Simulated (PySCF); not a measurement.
PySCF input (M06-L/def2-TZVPD):

```python
from pyscf import gto, scf, dft

mol = gto.M(
    atom='''
    O    -0.00000000   -0.00000000   -0.11563587
    H     0.00000000    0.00000000    0.92508692
    ''',
    basis='def2-tzvpd',
    charge=1,
    spin=2,
    symmetry='C2v',
    verbose=4,
)

mf = dft.UKS(mol, xc='m06l').density_fit(auxbasis='def2-universal-jkfit')
mf.grids.level = 4
mf.conv_tol = 1e-9
mf.max_cycle = 100
mf.max_memory = 1500
mf.kernel()
if not mf.converged:
    mf = mf.newton()
    mf.kernel(mf.make_rdm1())
mf.analyze()
```

Output:

```
PySCF version 2.14.0

[INPUT] verbose = 4
[INPUT] num. atoms = 2
[INPUT] num. electrons = 8
[INPUT] charge = 1
[INPUT] spin (= nelec alpha-beta = 2S) = 2
[INPUT] symmetry C2v subgroup None
[INPUT] Mole.unit = angstrom
[INPUT] Symbol           X                Y                Z      unit          X                Y                Z       unit  Magmom
[INPUT]  1 O      0.000000000000   0.000000000000  -0.115635870000 AA    0.000000000000   0.000000000000  -0.218520124476 Bohr   0.0
[INPUT]  2 H      0.000000000000   0.000000000000   0.925086920000 AA    0.000000000000   0.000000000000   1.748160920217 Bohr   0.0

nuclear repulsion = 4.06776687129144
point group symmetry = Coov, use subgroup C2v
symmetry origin: [ 0.00000000e+00  0.00000000e+00 -8.39878276e-09]
symmetry axis x: [1. 0. 0.]
symmetry axis y: [0. 1. 0.]
symmetry axis z: [0. 0. 1.]
num. orbitals of irrep A1 = 23
num. orbitals of irrep A2 = 4
num. orbitals of irrep B1 = 11
num. orbitals of irrep B2 = 11
number of shells = 19
number of NR pGTOs = 66
number of NR cGTOs = 49
basis = def2-tzvpd
ecp = {}

******** <class 'pyscf.df.df_jk.DFSymAdaptedUKS'> ********
method = DFSymAdaptedUKS
initial guess = minao
damping factor = 0
level_shift factor = 0
DIIS = <class 'pyscf.scf.diis.CDIIS'>
diis_start_cycle = 1
diis_space = 8
diis_damp = 0
SCF conv_tol = 1e-09
SCF conv_tol_grad = None
SCF max_cycles = 100
direct_scf = False
number electrons alpha = 5  beta = 3
XC library pyscf.dft.libxc version 7.1.2
    S. Lehtola, C. Steigemann, M. J. T. Oliveira, and M. A. L. Marques,  SoftwareX 7, 1–5 (2018)
XC functionals = m06l
    Y. Zhao and D. G. Truhlar,  J. Chem. Phys. 125, 194101 (2006)
    Y. Zhao and D. G. Truhlar,  J. Chem. Phys. 125, 194101 (2006)
    Y. Zhao and D. G. Truhlar,  Theor. Chem. Acc. 120, 215 (2008)
radial grids:
    Treutler-Ahlrichs [JCP 102, 346 (1995); DOI:10.1063/1.469408] (M4) radial grids

becke partition: Becke, JCP 88, 2547 (1988); DOI:10.1063/1.454033
pruning grids: <function nwchem_prune>
grids dens level: 4
symmetrized grids: C2v
atomic radii adjust function: <function treutler_atomic_radii_adjust>
small_rho_cutoff = 0
Freeze 0 electrons in irreps []
    8 free electrons in irreps A1 A2 B1 B2
Set gradient conv threshold to 3.16228e-05
tot grids = 43968
init E= -75.6332308624295
alpha HOMO (B2) = -0.368597188571942  LUMO (A1) = 0.00267711143467153
beta  HOMO (A1) = -0.486887172114535  LUMO (B1) = -0.368597188571942

WARN: HOMO -0.368597188571942 >= LUMO -0.368597188571942

WARN: alpha-B1 HOMO -0.368597188571942 > system LUMO -0.368597188571942

WARN: alpha-B2 HOMO -0.368597188571942 > system LUMO -0.368597188571942

cycle= 1 E= -75.2275319342165  delta_E= 0.406  |g|= 0.33  |ddm|= 0.685
alpha HOMO (B2) = -1.01114509630007  LUMO (A1) = -0.374707980115417
beta  HOMO (A1) = -0.980901227603709  LUMO (B2) = -0.776782559766308
  HOMO = -0.980901227604  LUMO = -0.776782559766  gap/eV = 5.55435
cycle= 2 E= -75.2619792942402  delta_E= -0.0344  |g|= 0.258  |ddm|= 0.354
alpha HOMO (B1) = -0.894339639453408  LUMO (A1) = -0.330402975948061
beta  HOMO (A1) = -0.877924406434623  LUMO (B2) = -0.655286962431237
  HOMO = -0.877924406435  LUMO = -0.655286962431  gap/eV = 6.05827
cycle= 3 E= -75.2825715222136  delta_E= -0.0206  |g|= 0.0309  |ddm|= 0.126
alpha HOMO (B2) = -0.89316336695055  LUMO (A1) = -0.316945986778975
beta  HOMO (A1) = -0.872628205592932  LUMO (B2) = -0.644643749374486
  HOMO = -0.872628205593  LUMO = -0.644643749374  gap/eV = 6.20377
cycle= 4 E= -75.2829783148652  delta_E= -0.000407  |g|= 0.0101  |ddm|= 0.0324
alpha HOMO (B1) = -0.89134851079085  LUMO (A1) = -0.318428293894755
beta  HOMO (A1) = -0.870011921449667  LUMO (B1) = -0.640533353780498
  HOMO = -0.87001192145  LUMO = -0.64053335378  gap/eV = 6.24443
cycle= 5 E= -75.2830213709282  delta_E= -4.31e-05  |g|= 0.00145  |ddm|= 0.00751
alpha HOMO (B2) = -0.89196005582053  LUMO (A1) = -0.318654472692451
beta  HOMO (A1) = -0.870538479351474  LUMO (B2) = -0.640981380954486
  HOMO = -0.870538479351  LUMO = -0.640981380954  gap/eV = 6.24657
cycle= 6 E= -75.2830223337751  delta_E= -9.63e-07  |g|= 0.000206  |ddm|= 0.00149
alpha HOMO (B2) = -0.891990150744464  LUMO (A1) = -0.318589788055817
beta  HOMO (A1) = -0.870498126362172  LUMO (B1) = -0.640993151842395
  HOMO = -0.870498126362  LUMO = -0.640993151842  gap/eV = 6.24515
cycle= 7 E= -75.2830223741441  delta_E= -4.04e-08  |g|= 3.84e-05  |ddm|= 0.000265
alpha HOMO (B1) = -0.891985064851374  LUMO (A1) = -0.318581618948137
beta  HOMO (A1) = -0.870487368893066  LUMO (B2) = -0.640991005802782
  HOMO = -0.870487368893  LUMO = -0.640991005803  gap/eV = 6.24491
cycle= 8 E= -75.2830223755026  delta_E= -1.36e-09  |g|= 5.37e-06  |ddm|= 5.61e-05
alpha HOMO (B2) = -0.891985275910016  LUMO (A1) = -0.31857959672962
beta  HOMO (A1) = -0.870485471302608  LUMO (B2) = -0.640991919742595
  HOMO = -0.870485471303  LUMO = -0.640991919743  gap/eV = 6.24484
cycle= 9 E= -75.2830223755221  delta_E= -1.95e-11  |g|= 5.75e-07  |ddm|= 7.04e-06
alpha HOMO (B2) = -0.891985000885143  LUMO (A1) = -0.318579417897233
beta  HOMO (A1) = -0.870485265032244  LUMO (B1) = -0.640991718856227
  HOMO = -0.870485265032  LUMO = -0.640991718856  gap/eV = 6.24484
Extra cycle  E= -75.2830223755221  delta_E= -8.53e-14  |g|= 3.44e-07  |ddm|= 5.55e-07
converged SCF energy = -75.2830223755221  <S^2> = 2.0079516  2S+1 = 3.0052964
**** SCF Summaries ****
Total Energy =                         -75.283022375522137
Nuclear Repulsion Energy =               4.067766871291441
One-electron Energy =                 -107.477151148802022
Two-electron Energy =                   28.126361901988446
Two-electron Coulomb Energy =           36.661744099185135
DFT Exchange-Correlation Energy =       -8.535382197196691
HOMO-LUMO gap [eV] =                     6.244837474094279
Wave-function symmetry = A2
alpha occupancy for each irrep:     A1   A2   B1   B2
                                     3    0    1    1
beta  occupancy for each irrep:     A1   A2   B1   B2
                                     3    0    0    0
**** MO energy ****
alpha MO #1 (A1 #1), energy= -19.6381366290422 occ= 1
alpha MO #2 (A1 #2), energy= -1.53312933187198 occ= 1
alpha MO #3 (A1 #3), energy= -0.933158155800221 occ= 1
alpha MO #4 (B1 #1), energy= -0.891985000885143 occ= 1
alpha MO #5 (B2 #1), energy= -0.891985000885143 occ= 1
alpha MO #6 (A1 #4), energy= -0.318579417897233 occ= 0
alpha MO #7 (A1 #5), energy= -0.156317865073198 occ= 0
alpha MO #8 (B1 #2), energy= -0.150787264375148 occ= 0
alpha MO #9 (B2 #2), energy= -0.150787264375148 occ= 0
alpha MO #10 (A1 #6), energy= -0.101532749421281 occ= 0
alpha MO #11 (B1 #3), energy= -0.031550769073955 occ= 0
alpha MO #12 (B2 #3), energy= -0.0315507690739539 occ= 0
alpha MO #13 (A1 #7), energy= 0.0109534081721563 occ= 0
alpha MO #14 (A2 #1), energy= 0.0806983888121202 occ= 0
alpha MO #15 (A1 #8), energy= 0.080698758768186 occ= 0
alpha MO #16 (A1 #9), energy= 0.164374497939932 occ= 0
alpha MO #17 (B1 #4), energy= 0.214151240581666 occ= 0
alpha MO #18 (B2 #4), energy= 0.214151240581667 occ= 0
alpha MO #19 (B1 #5), energy= 0.297709348776413 occ= 0
alpha MO #20 (B2 #5), energy= 0.297709348776414 occ= 0
alpha MO #21 (A1 #10), energy= 0.299468590569681 occ= 0
alpha MO #22 (A1 #11), energy= 0.359927522933816 occ= 0
alpha MO #23 (A1 #12), energy= 0.55940325018237 occ= 0
alpha MO #24 (B1 #6), energy= 1.06556988533447 occ= 0
alpha MO #25 (B2 #6), energy= 1.06556988533447 occ= 0
alpha MO #26 (A2 #2), energy= 1.14321596289739 occ= 0
alpha MO #27 (A1 #13), energy= 1.14321656773418 occ= 0
alpha MO #28 (A1 #14), energy= 1.25800846477502 occ= 0
alpha MO #29 (B1 #7), energy= 1.59767647994101 occ= 0
alpha MO #30 (B2 #7), energy= 1.59767647994101 occ= 0
alpha MO #31 (A1 #15), energy= 2.06651911095144 occ= 0
alpha MO #32 (B1 #8), energy= 2.17191902688296 occ= 0
alpha MO #33 (B2 #8), energy= 2.17191902688296 occ= 0
alpha MO #34 (A1 #16), energy= 2.23206018237806 occ= 0
alpha MO #35 (A1 #17), energy= 2.4951397659014 occ= 0
alpha MO #36 (A1 #18), energy= 3.24027130630642 occ= 0
alpha MO #37 (B1 #9), energy= 4.60134304785835 occ= 0
alpha MO #38 (B2 #9), energy= 4.60134304785835 occ= 0
alpha MO #39 (A2 #3), energy= 4.62446416146382 occ= 0
alpha MO #40 (A1 #19), energy= 4.62446665907168 occ= 0
alpha MO #41 (B1 #10), energy= 4.89720050486037 occ= 0
alpha MO #42 (B2 #10), energy= 4.89720050486037 occ= 0
alpha MO #43 (A1 #20), energy= 5.47046486168167 occ= 0
alpha MO #44 (A1 #21), energy= 5.74223763979396 occ= 0
alpha MO #45 (A2 #4), energy= 5.74226709217431 occ= 0
alpha MO #46 (B1 #11), energy= 5.91504433398383 occ= 0
alpha MO #47 (B2 #11), energy= 5.91504433398383 occ= 0
alpha MO #48 (A1 #22), energy= 6.44332405153688 occ= 0
alpha MO #49 (A1 #23), energy= 42.9589370341359 occ= 0
beta  MO #1 (A1 #1), energy= -19.5785381896017 occ= 1
beta  MO #2 (A1 #2), energy= -1.34148439540763 occ= 1
beta  MO #3 (A1 #3), energy= -0.870485265032244 occ= 1
beta  MO #4 (B1 #1), energy= -0.640991718856227 occ= 0
beta  MO #5 (B2 #1), energy= -0.640991718856227 occ= 0
beta  MO #6 (A1 #4), energy= -0.307099355702867 occ= 0
beta  MO #7 (A1 #5), energy= -0.119722472086902 occ= 0
beta  MO #8 (B1 #2), energy= -0.0915168249274648 occ= 0
beta  MO #9 (B2 #2), energy= -0.0915168249274658 occ= 0
beta  MO #10 (A1 #6), energy= -0.0889315741100961 occ= 0
beta  MO #11 (B1 #3), energy= -0.0127354785301191 occ= 0
beta  MO #12 (B2 #3), energy= -0.0127354785301196 occ= 0
beta  MO #13 (A1 #7), energy= 0.0101725278460307 occ= 0
beta  MO #14 (A1 #8), energy= 0.106999992265244 occ= 0
beta  MO #15 (A2 #1), energy= 0.107000737453845 occ= 0
beta  MO #16 (A1 #9), energy= 0.160966893994761 occ= 0
beta  MO #17 (B1 #4), energy= 0.224067602704304 occ= 0
beta  MO #18 (B2 #4), energy= 0.224067602704303 occ= 0
beta  MO #19 (B1 #5), energy= 0.316626346736009 occ= 0
beta  MO #20 (B2 #5), energy= 0.316626346736008 occ= 0
beta  MO #21 (A1 #10), energy= 0.323312396218917 occ= 0
beta  MO #22 (A1 #11), energy= 0.371672301013042 occ= 0
beta  MO #23 (A1 #12), energy= 0.607582504689631 occ= 0
beta  MO #24 (B1 #6), energy= 1.06723253536231 occ= 0
beta  MO #25 (B2 #6), energy= 1.06723253536231 occ= 0
beta  MO #26 (A2 #2), energy= 1.28302467955547 occ= 0
beta  MO #27 (A1 #13), energy= 1.28302852289008 occ= 0
beta  MO #28 (A1 #14), energy= 1.29499817243804 occ= 0
beta  MO #29 (B1 #7), energy= 1.62355391738172 occ= 0
beta  MO #30 (B2 #7), energy= 1.62355391738172 occ= 0
beta  MO #31 (A1 #15), energy= 2.02509733177988 occ= 0
beta  MO #32 (A1 #16), energy= 2.20613051887259 occ= 0
beta  MO #33 (B1 #8), energy= 2.32224129690269 occ= 0
beta  MO #34 (B2 #8), energy= 2.32224129690269 occ= 0
beta  MO #35 (A1 #17), energy= 2.55406982524195 occ= 0
beta  MO #36 (A1 #18), energy= 3.27068973101495 occ= 0
beta  MO #37 (A1 #19), energy= 4.77032131149809 occ= 0
beta  MO #38 (A2 #3), energy= 4.770348031023 occ= 0
beta  MO #39 (B1 #9), energy= 4.81330076441312 occ= 0
beta  MO #40 (B2 #9), energy= 4.81330076441311 occ= 0
beta  MO #41 (B1 #10), energy= 5.00561820316215 occ= 0
beta  MO #42 (B2 #10), energy= 5.00561820316216 occ= 0
beta  MO #43 (A1 #20), energy= 5.51510832689418 occ= 0
beta  MO #44 (A2 #4), energy= 6.02105559208155 occ= 0
beta  MO #45 (A1 #21), energy= 6.02122068826941 occ= 0
beta  MO #46 (B1 #11), energy= 6.07730826820901 occ= 0
beta  MO #47 (B2 #11), energy= 6.077308268209 occ= 0
beta  MO #48 (A1 #22), energy= 6.48594291920415 occ= 0
beta  MO #49 (A1 #23), energy= 42.950381096299 occ= 0
 ** Mulliken pop alpha/beta on meta-lowdin orthogonal AOs **
 ** Mulliken pop       alpha | beta **
pop of  0 O 1s        0.99998 | 0.99999
pop of  0 O 2s        0.94329 | 0.92053
pop of  0 O 3s        0.00229 | 0.00068
pop of  0 O 4s        0.00026 | 0.00059
pop of  0 O 5s        0.00003 | 0.00008
pop of  0 O 6s        0.00001 | 0.00000
pop of  0 O 2px       0.98487 | 0.00000
pop of  0 O 2py       0.98487 | 0.00000
pop of  0 O 2pz       0.81737 | 0.79172
pop of  0 O 3px       0.01078 | 0.00000
pop of  0 O 3py       0.01078 | 0.00000
pop of  0 O 3pz       0.00858 | 0.00559
pop of  0 O 4px       0.00000 | 0.00000
pop of  0 O 4py       0.00000 | 0.00000
pop of  0 O 4pz       0.00061 | 0.00066
pop of  0 O 5px       0.00013 | 0.00000
pop of  0 O 5py       0.00013 | 0.00000
pop of  0 O 5pz       0.00016 | 0.00006
pop of  0 O 3dxy      0.00000 | 0.00000
pop of  0 O 3dyz      0.00124 | 0.00000
pop of  0 O 3dz^2     0.00487 | 0.00520
pop of  0 O 3dxz      0.00124 | 0.00000
pop of  0 O 3dx2-y2    0.00000 | 0.00000
pop of  0 O 4dxy      0.00000 | 0.00000
pop of  0 O 4dyz      0.00022 | 0.00000
pop of  0 O 4dz^2     0.00069 | 0.00048
pop of  0 O 4dxz      0.00022 | 0.00000
pop of  0 O 4dx2-y2    0.00000 | 0.00000
pop of  0 O 5dxy      0.00000 | 0.00000
pop of  0 O 5dyz      0.00006 | 0.00000
pop of  0 O 5dz^2     0.00004 | 0.00008
pop of  0 O 5dxz      0.00006 | 0.00000
pop of  0 O 5dx2-y2    0.00000 | 0.00000
pop of  0 O 4f-3      0.00000 | 0.00000
pop of  0 O 4f-2      0.00000 | 0.00000
pop of  0 O 4f-1      0.00000 | 0.00000
pop of  0 O 4f+0      0.00014 | 0.00047
pop of  0 O 4f+1      0.00000 | 0.00000
pop of  0 O 4f+2      0.00000 | 0.00000
pop of  0 O 4f+3      0.00000 | 0.00000
pop of  1 H 1s        0.20749 | 0.25896
pop of  1 H 2s        0.00842 | 0.00973
pop of  1 H 3s        0.00457 | 0.00436
pop of  1 H 2px       0.00013 | 0.00000
pop of  1 H 2py       0.00013 | 0.00000
pop of  1 H 2pz       0.00076 | 0.00058
pop of  1 H 3px       0.00255 | 0.00000
pop of  1 H 3py       0.00255 | 0.00000
pop of  1 H 3pz       0.00044 | 0.00022
In total             5.00000 | 3.00000
 ** Mulliken atomic charges   ( Nelec_alpha | Nelec_beta ) **
charge of  0O =      0.50091  (     4.77295      2.72614 )
charge of  1H =      0.49909  (     0.22705      0.27386 )

WARN: System has nonzero charge 1; the dipole moment is origin-dependent.
Location of origin: [0. 0. 0.]

Dipole moment(X, Y, Z, Debye):  0.00000,  0.00000,  2.04626
```
